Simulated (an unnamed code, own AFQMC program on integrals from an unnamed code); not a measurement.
# BH₄− (singlet): AFQMC on the coupled-cluster ladder, aug-cc-pVDZ, part 2 of 2

unnamed code, Gaussian basis, and an in-house AFQMC program on its integrals; all values are calculated; aug-cc-pVDZ, frozen cores. The steps go on from the part before.

## (10) CCSD(T) on RHF

The input, in.yaml:

```yaml
crystal:
  periodic: [false, false, false]
  atoms:
    - {symbol: B, position_ang: [0.000000, 0.000000, 0.000000]}
    - {symbol: H, position_ang: [0.714366, 0.716202, 0.715897]}
    - {symbol: H, position_ang: [-0.719283, -0.712099, 0.715066]}
    - {symbol: H, position_ang: [-0.711684, 0.714767, -0.719991]}
    - {symbol: H, position_ang: [0.716601, -0.718870, -0.710973]}
basis:
  gaussian: {orbitals: "def2-TZVPPD.json"}
total_charge: -1
magnetization: {spin_polarized: false}
correlation: {method: ccsd_t, electrons: outside_noble_gas}
```

Run with:

```
$ dft run in.yaml --threads 1 --pin off --events-out ev --progress --plain --max-ram 1843MiB
```

Log, shortened:

```text
Functional definition: HF
  name "HF"
  cite "Fock, Z. Phys. 61, 126 (1930) doi:10.1007/BF01340294"
  parent pbe
[...]
575 factors; integrals over basis functions are off by at most 9.6e-4 eV
[...]
mean field -734.37027491 eV, -26.9876098289 hartree, gradient 5.0e-7 eV, S^2 0.000000; 0 other end points of the search recorded, 0 dependent functions left out
1 core orbitals not correlated: weight in the atoms' cores, before any rotation towards them, 1.000 or more for the frozen orbitals, at most 0.000 for the correlated occupied ones
reference -734.37027491 eV, -26.9876098289 hartree; 4, 4 occupied and 100, 100 virtual orbitals, 575 factors
second order -4.54535361 eV of doubles, -0.00000000 eV of singles
cycle   1  -5.03102573 eV  change   -4.9e-1 eV  update   5.1e-2
[...]
cycle   8  -5.21378696 eV  change   -1.2e-6 eV  update   6.8e-6
perturbative correction -0.15394740 eV, -0.0056574625 hartree
Total energy: -739.73800926 eV, -27.1848704280 hartree
```

Wall time 2.8 s (1 thread of Arm Neoverse V1, shared host).

From the report: correlation -5.3677 eV; T1 0.011; largest double amplitude 0.02.

## (11) CCSD(T) on RHF

Changes to in.yaml since step 10:

```diff
@@ -9,3 +9,3 @@
 basis:
-  gaussian: {orbitals: "def2-TZVPPD.json"}
+  gaussian: {orbitals: "def2-QZVPPD.json"}
 total_charge: -1
```

The command is unchanged.

Log, shortened:

```text
Functional definition: HF
  name "HF"
  cite "Fock, Z. Phys. 61, 126 (1930) doi:10.1007/BF01340294"
  parent pbe
[...]
1103 factors; integrals over basis functions are off by at most 8.2e-4 eV
[...]
mean field -734.42512678 eV, -26.9896255978 hartree, gradient 2.4e-6 eV, S^2 0.000000; 0 other end points of the search recorded, 0 dependent functions left out
1 core orbitals not correlated: weight in the atoms' cores, before any rotation towards them, 1.000 or more for the frozen orbitals, at most 0.000 for the correlated occupied ones
reference -734.42512678 eV, -26.9896255978 hartree; 4, 4 occupied and 190, 190 virtual orbitals, 1103 factors
second order -4.77677067 eV of doubles, -0.00000000 eV of singles
cycle   1  -5.18768267 eV  change   -4.1e-1 eV  update   5.1e-2
[...]
cycle   8  -5.37551389 eV  change   -3.9e-6 eV  update   9.5e-6
perturbative correction -0.16697499 eV, -0.0061362175 hartree
Total energy: -739.96761565 eV, -27.1933083072 hartree
```

Run time: 22 s. Hardware: 1 thread of Arm Neoverse V1, shared host; peak memory 1.5 GiB.

From the report: correlation -5.5425 eV; T1 0.011; largest double amplitude 0.02.

## (12) Phaseless AFQMC, CISD trial on RHF

It reads the integrals that the CCSD(T) run on this determinant wrote.

Run with:

```
$ afqmc ham --method phaseless --trial cisd --walkers 60 --populations 1 --least-time 40 --time-step 0.005 --steps-per-block 50 --equilibration-blocks 28 --max-blocks 300 --target-error 0.00034 --factor-cut 1e-05 --seed 2810 --release-times 0.24,0.51,0.99,1.62,2.4 --release-step 0.03 --release-every 4 --taylor-order 6
```

Log:

```text
orbitals 58  electrons 4 4  factors 482 of 562
reference energy -26.97749227 Eh
CCSD correlation -0.17240236 Eh in 9 cycles, weight of the determinant in the CISD state 0.9147
energy of the start -27.149895 Eh
 block  time / (1/Eh)  mean weight  energy / Eh
     1     0.250  0.9987  -27.148211
     2     0.500  1.0026  -27.149125
     3     0.750  0.9990  -27.150200
     4     1.000  1.0000  -27.151309
     5     1.250  0.9991  -27.151215
     6     1.500  1.0006  -27.151930
     7     1.750  1.0007  -27.151197
     8     2.000  1.0011  -27.151927
     9     2.250  1.0013  -27.153472
    10     2.500  1.0021  -27.152598
    13     3.250  0.9999  -27.156624
    17     4.250  0.9992  -27.153516
    21     5.250  1.0019  -27.154695
    25     6.250  1.0010  -27.155031
    29     7.250  0.9994  -27.156455
    33     8.250  0.9981  -27.152794
    37     9.250  0.9995  -27.153342
    41    10.250  0.9996  -27.154219
    45    11.250  0.9995  -27.155487
    49    12.250  0.9997  -27.154920
    53    13.250  1.0021  -27.153458
    57    14.250  1.0004  -27.157002
    61    15.250  1.0001  -27.153294
    65    16.250  0.9993  -27.158988
    69    17.250  1.0002  -27.153575
    73    18.250  1.0002  -27.152904
    77    19.250  1.0005  -27.154779
    81    20.250  0.9993  -27.153789
    85    21.250  1.0003  -27.152995
    89    22.250  0.9998  -27.155845
    93    23.250  1.0000  -27.154181
    97    24.250  1.0020  -27.155879
   101    25.250  0.9996  -27.157822
   105    26.250  1.0003  -27.160009
   109    27.250  0.9982  -27.154816
   113    28.250  0.9972  -27.154930
   117    29.250  1.0004  -27.156785
   121    30.250  0.9994  -27.155247
   125    31.250  0.9988  -27.153802
   129    32.250  1.0006  -27.154852
   133    33.250  0.9998  -27.159030
   137    34.250  0.9992  -27.151536
   141    35.250  1.0020  -27.153742
   145    36.250  0.9987  -27.157302
   149    37.250  1.0020  -27.156320
   153    38.250  1.0002  -27.154511
   157    39.250  1.0007  -27.153221
   161    40.250  1.0011  -27.154160
   165    41.250  0.9982  -27.153838
   169    42.250  1.0005  -27.154663
   173    43.250  0.9983  -27.154082
   177    44.250  0.9994  -27.152404
   181    45.250  1.0001  -27.153965
   185    46.250  0.9993  -27.154051
blocks merged  error / Eh  count
     1  0.000189  160
     2  0.000228  80
     4  0.000303  40
     8  0.000276  20
    16  0.000310  10
released: time / (1/Eh)  energy / Eh  error  mean overlap
  0.24  -27.155051  0.000300  1.0028
  0.51  -27.154938  0.000220  1.0090
  0.99  -27.155218  0.000280  1.0058
  1.62  -27.155064  0.000280  1.0178
  2.40  -27.155192  0.000300  0.9882
energy -27.155290 +/- 0.000303 Eh
```

Energy -738.9331 ± 0.0082 eV. Caveats: constraint bias not in the error.

## (13) Phaseless AFQMC, single-determinant trial on RHF

It reads the integrals that the CCSD(T) run on this determinant wrote.

Run with:

```
$ afqmc ham --method phaseless --trial hf --walkers 120 --populations 1 --least-time 40 --time-step 0.005 --steps-per-block 20 --equilibration-blocks 112 --max-blocks 600 --target-error 0.00102 --factor-cut 1e-05 --seed 4641 --taylor-order 6
```

Log:

```text
orbitals 58  electrons 4 4  factors 482 of 562
reference energy -26.97749227 Eh
CCSD correlation -0.17240236 Eh in 9 cycles, weight of the determinant in the CISD state 0.9147
energy of the start -26.977492 Eh
 block  time / (1/Eh)  mean weight  energy / Eh
     1     0.100  1.0009  -27.009872
     2     0.200  1.0011  -27.037318
     3     0.300  1.0002  -27.055067
     4     0.400  1.0011  -27.072289
     5     0.500  1.0022  -27.075220
     6     0.600  1.0003  -27.089063
     7     0.700  0.9999  -27.101474
     8     0.800  1.0012  -27.107217
     9     0.900  1.0005  -27.108720
    10     1.000  0.9986  -27.118573
    14     1.400  1.0001  -27.120570
    27     2.700  1.0000  -27.158201
    40     4.000  0.9997  -27.170755
    53     5.300  0.9998  -27.164310
    66     6.600  0.9990  -27.151178
    79     7.900  1.0013  -27.139727
    92     9.200  1.0003  -27.165059
   105    10.500  1.0004  -27.168658
   118    11.800  1.0012  -27.162344
   131    13.100  1.0018  -27.167334
   144    14.400  0.9990  -27.153867
   157    15.700  1.0001  -27.181405
   170    17.000  1.0002  -27.162159
   183    18.300  1.0005  -27.151274
   196    19.600  1.0002  -27.148058
   209    20.900  1.0009  -27.182753
   222    22.200  1.0006  -27.171834
   235    23.500  0.9989  -27.144742
   248    24.800  1.0006  -27.142722
   261    26.100  0.9996  -27.167308
   274    27.400  1.0006  -27.153873
   287    28.700  1.0011  -27.141962
   300    30.000  1.0000  -27.164760
   313    31.300  0.9998  -27.156233
   326    32.600  1.0019  -27.156616
   339    33.900  1.0009  -27.151838
   352    35.200  0.9979  -27.162694
   365    36.500  0.9998  -27.167651
   378    37.800  1.0006  -27.147945
   391    39.100  0.9999  -27.155926
   404    40.400  0.9984  -27.171358
   417    41.700  1.0002  -27.166497
   430    43.000  1.0021  -27.144478
   443    44.300  0.9998  -27.152217
   456    45.600  0.9994  -27.137840
   469    46.900  1.0011  -27.154220
   482    48.200  1.0002  -27.156503
   495    49.500  1.0003  -27.165020
   508    50.800  1.0000  -27.158971
   521    52.100  1.0006  -27.159715
   534    53.400  0.9984  -27.143477
blocks merged  error / Eh  count
     1  0.000473  430
     2  0.000623  215
     4  0.000803  107
     8  0.000962  53
    16  0.000976  26
    32  0.001113  13
energy -27.156419 +/- 0.000976 Eh
```

Energy -738.9638 ± 0.0266 eV. Caveats: constraint bias not in the error.

## (14) Free-projection AFQMC, CISD trial on RHF

It reads the integrals that the CCSD(T) run on this determinant wrote.

Run with:

```
$ afqmc ham --method free --trial cisd --walkers 60 --time-step 0.03 --max-blocks 80 --target-error 0.00034 --factor-cut 1e-05 --seed 4081 --times 0,0.3,0.6,1.2,1.8,2.4,3.6,4.8,6 --taylor-order 8
```

Log:

```text
orbitals 58  electrons 4 4  factors 482 of 562
reference energy -26.97749227 Eh
CCSD correlation -0.17240236 Eh in 9 cycles, weight of the determinant in the CISD state 0.9147
repeat  energy at the last time / Eh  error
    10  -27.154303  0.001291
    20  -27.155111  0.001012
    30  -27.154353  0.000714
    40  -27.154611  0.000660
    50  -27.154712  0.000598
    60  -27.154992  0.000616
    70  -27.155298  0.000622
    80  -27.155666  0.000577
time / (1/Eh)  energy / Eh  error  mean overlap
  0.00  -27.149844  0.000124  1.0927
  0.30  -27.152785  0.000147  1.0799
  0.60  -27.153971  0.000160  1.0784
  1.20  -27.154772  0.000149  1.0581
  1.80  -27.154755  0.000196  1.0729
  2.40  -27.155133  0.000219  1.0553
  3.60  -27.154771  0.000245  1.0868
  4.80  -27.155164  0.000353  1.0516
  6.00  -27.155666  0.000577  0.9813
energy -27.155666 +/- 0.000577 Eh
```

Energy -738.9433 ± 0.0157 eV. Caveats: remainder of the start not in the error; error above the target.

## (15) UHF

Changes to in.yaml since step 11:

```diff
@@ -9,5 +9,6 @@
 basis:
-  gaussian: {orbitals: "def2-QZVPPD.json"}
+  gaussian: {orbitals: aug-cc-pVDZ}
 total_charge: -1
-magnetization: {spin_polarized: false}
-correlation: {method: ccsd_t, electrons: outside_noble_gas}
+magnetization: {spin_polarized: true, initial_magnetization: 0}
+hamiltonian: {xc: hf}
+output: {orbitals: {seedname: orbitals}}
```

Run with:

```
$ dft run in.yaml --threads 1 --pin off --events-out ev --progress --plain --max-ram 1843MiB
```

Log:

```text
Functional definition: HF
  name "HF"
  cite "Fock, Z. Phys. 61, 126 (1930) doi:10.1007/BF01340294"
  parent pbe
  exchange = exact_x
  correlation = 0
562 factors; their error is unknown
mean field evaluation 1: about -733.5632 eV, gradient 7.5e0 eV
mean field evaluation 2: about -734.0349 eV, gradient 1.9e0 eV
mean field evaluation 4: about -734.0754 eV, gradient 2.0e-1 eV
mean field evaluation 8: about -734.0950 eV, gradient 1.2e-4 eV
mean field -734.09495571 eV, -26.9774920350 hartree, gradient 9.7e-6 eV, S^2 0.000000; 0 other end points of the search recorded, 0 dependent functions left out
reference -734.09495571 eV, -26.9774920350 hartree; 5, 5 occupied and 54, 54 virtual orbitals, 562 factors
Total energy: -734.09495571 eV, -26.9774920350 hartree
```

It took 0.18 s on 1 thread of Arm Neoverse V1, shared host.

From the report: ⟨S²⟩ of the determinant 0.000 (pure singlet: 0.00).

## (16) All levels side by side

On the RHF determinant, counted from CCSDT(Q) (a yardstick, not exact):

```tsv
level	energy (eV)	from CCSDT(Q) (kJ/mol)	statistical error (kJ/mol)
HF	-734.0950	+465.8	
MP2	-738.0179	+87.3	
CCSD	-738.7863	+13.2	
CCSD(T)	-738.9024	+2.0	
CCSDT(Q)	-738.9230	0.0	
Phaseless AFQMC, CISD trial, step 0.005, 60 walkers	-738.9331	-1.0	0.8
Phaseless AFQMC, single-determinant trial, step 0.005, 120 walkers	-738.9638	-3.9	2.6
Free-projection AFQMC, CISD trial, step 0.03, 60 walkers	-738.9433	-2.0	1.5
```

The functionals' totals stand on their own zeros and serve differences with other points: PBE -739.997 eV; r2SCAN -740.888 eV; PBE0 -740.330 eV; B3LYP -741.933 eV; wB97M-V -740.504 eV; B2PLYP -740.334 eV.

## (17) Outcome

This closing draws on all 2 parts.

```
                                                      quantity              value
                                  CCSD(T) on RHF from CCSDT(Q)        +2.0 kJ/mol
              Phaseless AFQMC, CISD trial on RHF from CCSDT(Q)  -1.0 ± 0.8 kJ/mol
Phaseless AFQMC, single-determinant trial on RHF from CCSDT(Q)  -3.9 ± 2.6 kJ/mol
        Free-projection AFQMC, CISD trial on RHF from CCSDT(Q)  -2.0 ± 1.5 kJ/mol
```

**Reading.** On RHF the phaseless walk with the CISD trial lies -1.0 kJ/mol from CCSDT(Q), within three error bars. Free projection has no constraint; at the last time it gives -2.0 ± 1.5 kJ/mol. Error bars are statistical and leave out the constraint, the time step and what remains of the start.
